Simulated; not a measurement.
# P2 (triplet): one geometry, many settings at distance P1–P2 = 1.614 Å, part 2 of 2

Gaussian basis; the settings change from run to run. Earlier steps stand in the parts before.

**7. MRCISD+Q(2,6)/def2-SVP**

Input file in.yaml:

```yaml
crystal:
  periodic: [false, false, false]
  atoms:
    - {symbol: P, position_ang: [0.000000, 0.000000, 0.000000]}
    - {symbol: P, position_ang: [0.000000, 0.000000, 1.614000]}
basis:
  gaussian: {orbitals: def2-SVP}
magnetization: {spin_polarized: false, initial_magnetization: 2}
correlation: {method: fic_mrcisd_q, electrons: outside_noble_gas, active_space: {window: {electrons: 2, orbitals: 6}}}
```

Run with:

```console
> dft run in.yaml --threads 1 --pin off --events-out ev --progress --plain --max-ram 2393MiB
```

The log of the run (excerpt; [...] marks lines left out):

```text
Functional definition: HF
  name "HF"
  cite "Fock, Z. Phys. 61, 126 (1930) doi:10.1007/BF01340294"
  parent pbe
[...]
316 factors; integrals over basis functions are off by at most 1.2e-3 eV
[...]
mean field -18531.39940069 eV, -681.0163669418 hartree, gradient 2.8e-6 eV, S^2 2.000000; 18 other end points of the search recorded, 0 dependent functions left out
[...]
reference -18531.35948730 eV, -681.0149001516 hartree; 16, 14 occupied and 20, 22 virtual orbitals, 316 factors
state -18531.45548436 eV, -681.0184279785 hartree
contracted CI cycle   1: correlation 0.00000000 eV, 0.0000000000 hartree, residual 1.67e1 eV
contracted CI cycle   2: correlation -5.00085923 eV, -0.1837781871 hartree, residual 3.17e0 eV
contracted CI cycle   3: correlation -5.22420761 eV, -0.1919860887 hartree, residual 9.05e-1 eV
contracted CI cycle   4: correlation -5.24509090 eV, -0.1927535353 hartree, residual 3.33e-1 eV
contracted CI cycle   5: correlation -5.24915915 eV, -0.1929030409 hartree, residual 1.85e-1 eV
contracted CI cycle   6: correlation -5.25050286 eV, -0.1929524212 hartree, residual 1.06e-1 eV
contracted CI cycle   7: correlation -5.25085689 eV, -0.1929654315 hartree, residual 4.73e-2 eV
contracted CI cycle   8: correlation -5.25091677 eV, -0.1929676321 hartree, residual 1.82e-2 eV
contracted CI cycle   9: correlation -5.25092587 eV, -0.1929679666 hartree, residual 7.17e-3 eV
contracted CI cycle  10: correlation -5.25092732 eV, -0.1929680198 hartree, residual 2.84e-3 eV
contracted CI cycle  11: correlation -5.25092753 eV, -0.1929680277 hartree, residual 1.10e-3 eV
contracted CI cycle  12: correlation -5.25092756 eV, -0.1929680287 hartree, residual 3.90e-4 eV
state -18531.45548436 eV, -681.0184279785 hartree; corrected -18537.35364029 eV, -681.2351812111 hartree
Total energy: -18537.35364029 eV, -681.2351812111 hartree
```

It took 6.5 s on 1 thread of Arm Neoverse V1, shared host.

From the report: 18 determinants; active occupations 1.00, 1.00, 0.00, 0.00, 0.00, 0.00.

**8. MRCISD+Q(2,5)/def2-SVP**

in.yaml, as its differences from that of step 7:

```diff
@@ -8,2 +8,2 @@
 magnetization: {spin_polarized: false, initial_magnetization: 2}
-correlation: {method: fic_mrcisd_q, electrons: outside_noble_gas, active_space: {window: {electrons: 2, orbitals: 6}}}
+correlation: {method: fic_mrcisd_q, electrons: outside_noble_gas, active_space: {window: {electrons: 2, orbitals: 5}}}
```

Same command.

The log of the run (excerpt; [...] marks lines left out):

```text
Functional definition: HF
  name "HF"
  cite "Fock, Z. Phys. 61, 126 (1930) doi:10.1007/BF01340294"
  parent pbe
[...]
316 factors; integrals over basis functions are off by at most 1.2e-3 eV
[...]
mean field -18531.39940069 eV, -681.0163669418 hartree, gradient 2.8e-6 eV, S^2 2.000000; 18 other end points of the search recorded, 0 dependent functions left out
[...]
reference -18531.35948730 eV, -681.0149001516 hartree; 16, 14 occupied and 20, 22 virtual orbitals, 316 factors
state -18531.44359316 eV, -681.0179909850 hartree
contracted CI cycle   1: correlation 0.00000000 eV, 0.0000000000 hartree, residual 1.68e1 eV
contracted CI cycle   2: correlation -5.00127366 eV, -0.1837934169 hartree, residual 3.08e0 eV
contracted CI cycle   3: correlation -5.22378951 eV, -0.1919707237 hartree, residual 9.87e-1 eV
contracted CI cycle   4: correlation -5.24997078 eV, -0.1929328675 hartree, residual 3.81e-1 eV
contracted CI cycle   5: correlation -5.25526006 eV, -0.1931272451 hartree, residual 2.06e-1 eV
contracted CI cycle   6: correlation -5.25693590 eV, -0.1931888312 hartree, residual 1.20e-1 eV
contracted CI cycle   7: correlation -5.25740988 eV, -0.1932062494 hartree, residual 5.61e-2 eV
contracted CI cycle   8: correlation -5.25749403 eV, -0.1932093420 hartree, residual 2.16e-2 eV
contracted CI cycle   9: correlation -5.25750649 eV, -0.1932098000 hartree, residual 7.88e-3 eV
contracted CI cycle  10: correlation -5.25750824 eV, -0.1932098641 hartree, residual 3.18e-3 eV
contracted CI cycle  11: correlation -5.25750853 eV, -0.1932098748 hartree, residual 1.29e-3 eV
contracted CI cycle  12: correlation -5.25750858 eV, -0.1932098765 hartree, residual 4.89e-4 eV
contracted CI cycle  13: correlation -5.25750858 eV, -0.1932098767 hartree, residual 1.71e-4 eV
state -18531.44359316 eV, -681.0179909850 hartree; corrected -18537.34917057 eV, -681.2350169517 hartree
WARN: 1 active orbitals are nearly empty or full. The corrections depend on them more than the energy does, and are more stable in an active space without them
Total energy: -18537.34917057 eV, -681.2350169517 hartree
```

It took 5.5 s on 1 thread of Arm Neoverse V1, shared host.

From the report: 12 determinants; active occupations 1.00, 1.00, 0.00, 0.00, 0.00. The report marks this result as in doubt.

**9. BCCD(T) on ROHF/6-31G**

Input file in.yaml:

```yaml
crystal:
  periodic: [false, false, false]
  atoms:
    - {symbol: P, position_ang: [0.000000, 0.000000, 0.000000]}
    - {symbol: P, position_ang: [0.000000, 0.000000, 1.614000]}
basis:
  gaussian: {orbitals: 6-31G}
magnetization: {spin_polarized: false, initial_magnetization: 2}
correlation: {method: bccd_t, electrons: all}
scf: {lower_state_search: full}
output: {forces: true}
```

The command is unchanged.

The log of the run (excerpt; [...] marks lines left out):

```text
Functional definition: HF
  name "HF"
  cite "Fock, Z. Phys. 61, 126 (1930) doi:10.1007/BF01340294"
  parent pbe
[...]
280 factors; integrals over basis functions are off by at most 9.8e-5 eV
[...]
mean field -18533.46564659 eV, -681.0923000779 hartree, gradient 3.2e-6 eV, S^2 2.000000; 23 other end points of the search recorded, 0 dependent functions left out
[...]
determinant -18533.46564659 eV, -681.0923000779 hartree, with singles and doubles -18536.60877327 eV, -681.2078078529 hartree
determinant -18533.45380128 eV, -681.0918647707 hartree, with singles and doubles -18536.61770166 eV, -681.2081359652 hartree
determinant -18533.27999775 eV, -681.0854776088 hartree, with singles and doubles -18535.89053824 eV, -681.1814132024 hartree
determinant -18532.52692492 eV, -681.0578026928 hartree, with singles and doubles -18535.02461384 eV, -681.1495910676 hartree
determinant -18533.46564659 eV, -681.0923000779 hartree, with singles and doubles -18536.62195405 eV, -681.2082922378 hartree
determinant -18533.45380128 eV, -681.0918647707 hartree, with singles and doubles -18536.61768713 eV, -681.2081354314 hartree
reference -18533.45380128 eV, -681.0918647707 hartree; 16, 14 occupied and 10, 12 virtual orbitals, 280 factors
second order -2.88533844 eV of doubles, -0.06938127 eV of singles
cycle   1  -3.16396028 eV  change   -7.4e-5 eV  update   1.1e-3
[...]
cycle   6  -3.16411071 eV  change   -9.8e-7 eV  update   3.5e-6
perturbative correction -0.08323276 eV, -0.0030587475 hartree
[...]
Total energy: -18536.70114475 eV, -681.2112024422 hartree
Atom 0 at     0.000000     0.000000     0.000000 Å, force     0.000000    -0.000000   -29.085168 eV/Å
Atom 1 at     0.000000     0.000000     1.614000 Å, force     0.000000     0.000000    29.085168 eV/Å
Dipole moment:    -0.000000    -0.000000    -0.000000 e Å
```

It took 4.8 s on 1 thread of Arm Neoverse V1, shared host.

From the report: correlation -3.2473 eV; largest double amplitude 0.11.

**10. CCSDT(Q)/B/6-31G**

Input file in.yaml:

```yaml
crystal:
  periodic: [false, false, false]
  atoms:
    - {symbol: P, position_ang: [0.000000, 0.000000, 0.000000]}
    - {symbol: P, position_ang: [0.000000, 0.000000, 1.614000]}
basis:
  gaussian: {orbitals: 6-31G}
magnetization: {spin_polarized: true, initial_magnetization: 2}
hamiltonian: {xc: {name: PBE}}
correlation: {method: ccsdt_q_b, electrons: valence, diis_vectors: 12}
scf: {lower_state_search: off}
output: {forces: true}
```

Launched as before.

The log of the run (excerpt; [...] marks lines left out):

```text
Functional definition: PBE
  name "PBE"
  cite "Perdew, Burke & Ernzerhof, Phys. Rev. Lett. 77, 3865 (1996) doi:10.1103/PhysRevLett.77.3865"
  parent pbe
[...]
493 factors; integrals over basis functions are off by at most 4.3e-8 eV
[...]
mean field -18558.67747734 eV, -682.0188177689 hartree, gradient 4.0e-6 eV, S^2 2.001305; 0 other end points of the search recorded, 0 dependent functions left out
10 core orbitals not correlated: weight in the atoms' cores, before any rotation towards them, 1.000 or more for the frozen orbitals, at most 0.000 for the correlated occupied ones
reference -18533.25783944 eV, -681.0846633061 hartree; 6, 4 occupied and 10, 12 virtual orbitals, 493 factors
second order -2.74975162 eV of doubles, -0.14269799 eV of singles
cycle   1  -2.93527295 eV  change   -5.0e-2 eV  update   5.9e-2
[...]
cycle  13  -3.15368330 eV  change    3.1e-7 eV  update   6.3e-7
perturbative correction -0.02201243 eV, -0.0008089420 hartree
[...]
Total energy: -18536.43353517 eV, -681.2013679717 hartree
Atom 0 at     0.000000     0.000000     0.000000 Å, force     0.000000     0.000000   -29.132831 eV/Å
Atom 1 at     0.000000     0.000000     1.614000 Å, force    -0.000000     0.000000    29.132831 eV/Å
Dipole moment:     0.000000    -0.000000     0.000000 e Å
Checks for a lower state left out: starts, cluster_reference, orbital_swaps, neighbouring_geometries, increment
```

Wall time 12 s (1 thread of Arm Neoverse V1, shared host).

From the report: ⟨S²⟩ of the determinant 2.001 (pure triplet: 2.00); correlation -3.1757 eV; T1 0.014; largest double amplitude 0.11. The orbitals are Kohn-Sham ones, so correlation energy and T1 don't compare with those on Hartree-Fock orbitals.

**11. All runs side by side**


```
                             level         correlated  functions  energy (eV)  from FCI (meV)    time
                          HF/6-31G                            26  -18533.4656          3095.1  0.51 s
              CCSD(T) on UHF/6-31G  outside noble gas         26  -18536.5269                  0.78 s
BCCD/def2-mTZVP (on PBE0 orbitals)            valence         44  -18543.2368                   4.8 s
            MRCISD+Q(2,3)/6-31G* †  outside noble gas         38  -18542.0258                   2.9 s
           CCSD on UHF/6-31++G** †            valence         46  -18541.7218                   3.9 s
            MRCISD+Q(2,6)/def2-SVP  outside noble gas         36  -18537.3536                   6.5 s
          MRCISD+Q(2,5)/def2-SVP †  outside noble gas         36  -18537.3492                   5.5 s
             BCCD(T) on ROHF/6-31G                all         26  -18536.7011                   4.8 s
CCSDT(Q)/B/6-31G (on PBE orbitals)            valence         26  -18536.4335           127.2    12 s
```

**12. Summary of results**

What follows sums up all 2 parts.

```
quantity                                     value
    runs                                         9
quickest                          HF/6-31G, 0.51 s
 slowest  CCSDT(Q)/B/6-31G (on PBE orbitals), 12 s
```

Total energies in different bases, with other cores or another treatment of relativity can't be set against each other. CCSDT(Q)/B/6-31G (on PBE orbitals) took 23 times as long as HF/6-31G; the jobs differ in more than the method. Hartree-Fock, CASSCF and CASCI lack dynamic correlation by design. Cores frozen from Kohn-Sham orbitals shift the total energy.
